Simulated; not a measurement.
With plane-wave PAW PBEsol, In in the body-centred tetragonal structure (I4/mmm) relaxes to a = 3.195 Å, c = 4.998 Å. In has 12 nearest neighbours from 3.19 Å (cuboctahedral).

Electronic character: metallic (no gap). Gap from PBEsol with spin–orbit coupling: none (metallic).

An equation-of-state fit gives a bulk modulus of 44.7 GPa. The relaxed-ion elastic constants in GPa are C11 = 65.0, C12 = 28.9, C13 = 41.6, C33 = 50.7, C44 = 6.7, C66 = 3.8. The elastic constants imply a Debye temperature near 112 K.

Measured, for comparison: V (Å³/atom) 25.70 [static lattice; 0 K; as given in K. Lejaeghere, V. Van Speybroeck, G. Van Oost et al., Critical reviews in solid state and materials sciences (2013), arXiv:1204.2733] against 25.50; B₀ (GPa) 44.7 [static lattice; 0 K; as given in K. Lejaeghere, V. Van Speybroeck, G. Van Oost et al., Critical reviews in solid state and materials sciences (2013), arXiv:1204.2733] against 44.7. The calculation is for a static lattice.

Symmetry was held in the PBEsol relaxation. As this level gives no gap, shear constants depend on the k-mesh and smearing (Fermi–Dirac, 0.1 eV here). Axis ratios of metals converge slowly with the k-mesh, so a and c are less sure than the volume. Spin–orbit coupling is left out wherever it is not named.

Potentials: the later of the program's two PAW sets.
